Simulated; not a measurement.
Rock-salt ScN, treated with PBE-D4 (PAW).

Run with plane-wave cutoff 520 eV, 14×14×14 k mesh, Fermi–Dirac smearing 0.01 eV, scalar-relativistic PAW data made under PBE.

Results at a series of volumes:

```
V (Å³/atom)  E − E_lowest (meV/atom)  P (GPa)
-----------  -----------------------  -------
10.484                         29.16    14.70
10.707                         12.52     9.29
10.930                          3.03     4.42
11.153                          0.00     0.02
11.376                          2.79    -3.96
11.599                         10.84    -7.54
11.822                         23.62   -10.77
```

Question: Estimate the bulk modulus from the pressures at 10.930 and 11.376 Å³/atom, and compare it with a fit to all energies.

Answer: B = −V dP/dV. Between V = 10.930 and 11.376 Å³/atom, dP/dV = (-3.96 − (4.42))/(11.376 − 10.930) = -18.8 GPa per Å³/atom; at the midpoint 11.153 Å³/atom this gives B ≈ 210 GPa. The third-order Birch–Murnaghan fit gives V0 = 11.153 Å³/atom, B0 = 209 GPa, B′ = 4.1, which lies within 1 % of that estimate.

Measured, for comparison: equilibrium volume per atom 11.40 Å³/atom (room temperature, no zero-point or thermal correction; as tabulated in Ekuma et al. (2012), arXiv:1206.4277). Computed (rounded) less measured: equilibrium volume per atom -2.2 %.

Note: the gap of the solid is closed in this run; this level leaves the solid without a gap, although one is measured.
